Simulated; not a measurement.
A calculation on antiferromagnetic bcc Cr returned lattice constant a 2.947 Å, magnetic moment 2.45 μB.

For reference: lattice constant a 2.877 Å (measured, corrected for temperature and zero-point phonon effects; as tabulated in Levämäki et al. (2014), arXiv:1402.3671).

Q: Which level of theory produced these numbers?
A. PBE-D4
B. r²SCAN-D4
C. PBE
D. B3LYP (VWN-RPA form)

A: B, r²SCAN-D4

The others give: PBE-D4 2.835 Å, 0.70 μB; PBE 2.866 Å, 1.02 μB; B3LYP (VWN-RPA form) 3.057 Å, 3.09 μB.

Unless a cell is named, each level is at its own relaxed cell (B3LYP (VWN-RPA form) 14.28, PBE 11.77, PBE-D4 11.39, r²SCAN-D4 12.79 Å³/atom).

Spin-polarised runs: PBE-D4 (opposed moments), PBE (opposed moments), B3LYP (VWN-RPA form) (opposed moments), r²SCAN-D4 (opposed moments).

Caveats: the cell's volume is over a tenth larger than the measured one, in the same bcc structure and with the largest moment of the four levels (B3LYP (VWN-RPA form)); the commensurate order stands in for chromium's spin-density wave, and the size of the moments varies much between levels (PBE-D4, PBE, B3LYP (VWN-RPA form), r²SCAN-D4). The program's density-functional and Hartree–Fock values are scalar-relativistic unless marked +SOC, with PAW data made under PBE.
